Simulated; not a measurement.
Computed properties of KNbO$_{3}$

KNbO₃:
```cif
data_KNbO3
_chemical_formula_sum 'K1 Nb1 O3'
_space_group_name_H-M_alt 'P 1'
_space_group_IT_number 1
_cell_length_a 3.98651
_cell_length_b 3.98651
_cell_length_c 3.98651
_cell_angle_alpha 90.000
_cell_angle_beta 90.000
_cell_angle_gamma 90.000
loop_
_space_group_symop_operation_xyz
  'x, y, z'
loop_
_atom_site_label
_atom_site_type_symbol
_atom_site_fract_x
_atom_site_fract_y
_atom_site_fract_z
_atom_site_occupancy
K1 K 0.00000 0.00000 0.00000 1
Nb1 Nb 0.50000 0.50000 0.50000 1
O1 O 0.00000 0.50000 0.50000 1
O2 O 0.50000 0.50000 0.00000 1
O3 O 0.50000 0.00000 0.50000 1
```

Space group Pm-3m (No. 221), cubic perovskite; conventional cell a = b = c = 3.9865 Å, α = β = γ = 90.00°.

Method: plane-wave PAW PBEsol. Geometry: relaxed at this level of theory. Other levels are named where they apply.

### Cell and energy

```
Quantity                                                       Value
-----------------------------------------------------  -------------
Volume per atom                                             12.67 Å³
Density                                                   4.72 g/cm³
Formation energy from the elements (no fitted shifts)  -2.55 eV/atom
```

### Electronic structure

```
Quantity                                                                                                                      Result
-------------------------------------------------------------------------  ---------------------------------------------------------
Band gap                                                                                                          1.53 eV (indirect)
Valence-band maximum                                                                                                            at R
Conduction-band minimum                                                                                                         at Γ
Smallest direct gap on the standard path                                                                                     2.18 eV
Electron effective mass, band 1 of 3 at the edge                            8.0 along [100], 0.57 along [110], 0.44 along [111] (mₑ)
Electron effective mass, band 2 of 3 at the edge                           0.26 along [100], 0.44 along [110], 0.35 along [111] (mₑ)
Electron effective mass, band 3 of 3 at the edge                           0.26 along [100], 0.26 along [110], 0.35 along [111] (mₑ)
Electron effective mass with spin–orbit coupling, band 1 of 2 at the edge  0.72 along [100], 0.50 along [110], 0.41 along [111] (mₑ)
Electron effective mass with spin–orbit coupling, band 2 of 2 at the edge  0.25 along [100], 0.30 along [110], 0.35 along [111] (mₑ)
HSE06 gap on the PBEsol cell                                                                                                 2.83 eV
Gap with spin–orbit coupling                                                                                                 1.48 eV
```

### Mechanics

```
Item                                                                          Result
--------------------------------------------  --------------------------------------
Bulk modulus (Birch–Murnaghan fit)                                           190 GPa
Pressure derivative B′                                                           4.5
Elastic constants (relaxed ions, GPa)              C11 = 418, C12 = 76.6, C44 = 94.2
Mechanical stability                          stable (all eigenvalues of C positive)
Hill bulk and shear moduli                                           190 and 120 GPa
Young's modulus                                                              297 GPa
Poisson's ratio                                                                 0.24
Debye temperature from the elastic constants                                   713 K
```

### Dielectric response

```
Item                                                            Result
----------------------------------------  ----------------------------
Electronic dielectric constant ε∞ (DFPT)                          6.44
Born charges (a third of the trace)       K +1.14, Nb +9.59, O -3.57 e
```

Measured values beside these (the calculation is for a static lattice, so differences also hold thermal and zero-point effects unless the basis says static lattice):

| quantity | measured | PBEsol | basis and source |
|---|---|---|---|
| a (Å) | 4.020 | 3.987 | high temperature; as given in Yubo Zhang, Jianwei Sun, John P. Perdew et al., Physical review. B. (2017), arXiv:1702.04817 |

This is a known high-temperature phase of the composition, computed here at zero pressure and temperature. The PBEsol relaxation kept the symmetry of its start; whether a distortion lowers the energy is not shown. The run is not spin-polarised. The references are the lowest solids computed at this level, not always the standard phases (solids in place of the gases). Scalar-relativistic: spin–orbit coupling is off unless named, which matters more the heavier the elements.

Potentials: the later of the program's two PAW sets.
